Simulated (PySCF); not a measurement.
**C₄H₆O: geometry, NMR shifts, spin-spin couplings, electronic excitations and core binding energies**

Aim: predict the NMR shifts, spin-spin couplings, electronic excitations and core binding energies of C₄H₆O (`O=CC1CC1`).

Computed with PySCF 2.14.0, with density-fitted response routines of our own, on a single molecule in the gas phase. Atoms count from 0, in the outputs and in this text.

## 1. Starting geometry

11 atoms, charge 0, multiplicity 1; geometry from: MMFF94s.

Bonds of the start (Å): O0–C1 1.22, C1–C2 1.48, C2–C3 1.51, C3–C4 1.50, C4–C2 1.51, C1–H5 1.10, C2–H6 1.09, C3–H7 1.08, C3–H8 1.08, C4–H9 1.08, C4–H10 1.08.

## 2. Geometry optimisation at PBE0-D3(BJ)/def2-SVP

The job: settings as JSON, then the geometry in Å.

```
{"job": {"xc": "PBE0", "basis": "def2-SVP", "d3": "d3bj", "grid": 1, "kind": "geom"}, "charge": 0, "multiplicity": 1}
O      2.558071    -0.119901     0.142891
C      1.442201    -0.498733     0.472853
C      0.276593    -0.287229    -0.414637
C     -1.126629    -0.314164     0.138029
C     -0.522241     0.987607    -0.304722
H      1.256605    -1.016346     1.428310
H      0.418807    -0.682039    -1.416008
H     -1.905835    -0.746817    -0.479883
H     -1.271899    -0.466216     1.201559
H     -0.884506     1.435212    -1.223497
H     -0.241167     1.708626     0.455104
```

The run is started by

```bash
> OMP_NUM_THREADS=1 python probes_run.py task.json out
```

This one command runs all jobs of the session in turn.

**Question.** This job is followed by: GIAO PBE0/pcSseg-1 NMR shielding, non-relativistic, gas phase; B3LYP/pcJ-1 indirect spin-spin coupling, non-relativistic, gas phase; TDDFT PBE0/def2-SVPD, vertical, gas phase, core orbitals frozen in the response; GIAO KT2/pcSseg-2 NMR shielding, non-relativistic, gas phase; delta-SCF UKS SCAN, pcX-2 on the ionised atom, pcseg-1 elsewhere, spin-free X2C. What will the session give for the following? point group; rotational constants (main isotopes); ¹³C shifts against TMS (PBE0/pcSseg-1, means over atoms taken as alike); ¹H shifts against TMS (PBE0/pcSseg-1, means over atoms taken as alike); ¹⁷O shifts against H2O (PBE0/pcSseg-1); largest coupling of the table (B3LYP/pcJ-1); lowest singlet (PBE0/def2-SVPD); brightest single state of those computed; lowest triplet; vertical ionisation energy (ΔSCF); C1s binding energies, SCAN/pcX-2; O1s binding energies, SCAN/pcX-2; range of the shift of O0.

**Answer**, as computed:

| quantity | value |
| --- | --- |
| point group | Cs |
| rotational constants (main isotopes) | 16.03, 3.19, 3.04 GHz |
| ¹³C shifts against TMS (PBE0/pcSseg-1, means over atoms taken as alike) | 202.2, 24.5, 6.0 ppm |
| ¹H shifts against TMS (PBE0/pcSseg-1, means over atoms taken as alike) | 8.42, 1.49, 0.95, 0.82 ppm |
| ¹⁷O shifts against H2O (PBE0/pcSseg-1) | 673.0 ppm |
| measured, and computed on the same scale | C2 δ 22.7, 24.5; C3 δ 7.4, 6.0; H6 δ 1.79, 1.49 ppm |
| largest coupling of the table (B3LYP/pcJ-1) | ¹J(C,H) C2–H6, 175.9 Hz |
| lowest singlet (PBE0/def2-SVPD) | 4.44 eV (279 nm), f = 0.000 |
| brightest single state of those computed | state 5, 7.45 eV, f = 0.200 |
| lowest triplet | 3.81 eV |
| vertical ionisation energy (ΔSCF) | 9.73 eV |
| C1s binding energies, SCAN/pcX-2 | C1 293.44, C3 291.36, C2 291.27 eV |
| O1s binding energies, SCAN/pcX-2 | O0 537.72 eV |
| range of the shift of O0 | 598.4 to 673.0 ppm |

**Reading.** The most deshielded carbon is C1 (aldehyde carbonyl carbon), at 202.2 ppm: the double bond to the heteroatom, with no lone-pair donor beside it, deshields it most. Against the measured ¹³C shifts the unscaled results are off by 1.6 ppm on average (signed mean +0.2, 2 signals). The one measured ¹H shift is missed by -0.30 ppm (computed less measured, unscaled). Vibration, temperature and solvent are missing from the calculation, and it holds one conformer, so part of the miss against the measured shifts is not the functional's. In the run at B3LYP/pcJ-1, the largest coupling of the table is C2–H6, 175.9 Hz, of which the Fermi-contact term gives 174.4 Hz. Couplings across rotatable bonds belong to this one conformer; where others are populated, the observed values are averages. The 3 measured couplings differ from the computed sizes by 1.0 Hz on average; vibrational averaging and surroundings are not included. The orbital energy would give 7.46 eV for ionisation, ΔSCF gives 9.73 eV. The C1s levels kept as sound span 2.17 eV, from C2 (three-membered-ring carbon) up to C1 (aldehyde carbonyl carbon). Across the 2 runs the shift of O0 moves most, between 598.4 (KT2/pcSseg-2) and 673.0 ppm (PBE0/pcSseg-1).

**Sources of the measured values.**

From Pretsch, Buehlmann, Badertscher, Structure Determination of Organic Compounds, 4th ed. (2009), for a solution: ¹³C shift of C2 against TMS 22.7 ppm; ¹³C shift of C3, C4 against TMS 7.4 ppm; ¹H shift of H6 against TMS 1.79 ppm.

Time and hardware: 6 timed runs behind this (inputs of 11 atoms) needed 14 to 84 s of wall time each (median 53 s), on one thread (processor not recorded). Among them: PBE0/pcSseg-1 NMR shielding, 14 s; B3LYP/pcJ-1 indirect spin-spin coupling, 29 s; TDDFT PBE0/def2-SVPD, 51 s; PBE0-D3(BJ)/def2-SVP geometry optimisation, 56 s; KT2/pcSseg-2 NMR shielding, 84 s. Each time covers all that its run computed.
